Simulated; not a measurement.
According to the unnamed program at the PBEsol level (PAW), TaRh3 in the Cu3Au type structure (Pm-3m) relaxes to a = 3.846 Å. Rh has 12 nearest neighbours from 2.72 Å (cuboctahedral). Its formation energy from the elements is -0.62 eV/atom, with no fitted shifts.

Electronic character: metallic (no gap). Gap from PBEsol with spin–orbit coupling: none (metallic).

An equation-of-state fit gives a bulk modulus of 292 GPa. The relaxed-ion elastic constants in GPa are C11 = 460, C12 = 209, C44 = 210. The elastic constants imply a Debye temperature near 472 K. The highest mode at Γ lies at 229 cm⁻¹.

Measured, for comparison: ΔH_f (eV/atom) -0.15 [room temperature; 298 K; as given in Amanda Wang, Ryan Kingsbury, Matthew McDermott et al., Scientific Reports (2021), doi:10.1038/s41598-021-94550-5] against -0.62. The calculation is for a static lattice.

The workflow started from a Materials Project entry (that database holds measured and hypothetical structures alike); the Crystallography Open Database files this formula in space group No. 221, but the cells were not matched. Whether it is the stable phase at ambient conditions was not checked. Symmetry was held in the PBEsol relaxation; of distortions, only those at the zone centre were tested. The run is not spin-polarised. As this level gives no gap, shear constants depend on the k-mesh and smearing (Fermi–Dirac, 0.1 eV here). As this level gives no gap, phonon frequencies hold no LO–TO term and depend on the k-mesh and smearing (Fermi–Dirac, 0.1 eV here). The references are the lowest solids computed at this level, not always the standard phases. Scalar-relativistic: spin–orbit coupling is off unless named, which matters more the heavier the elements.

Potentials: the later of the program's two PAW sets.
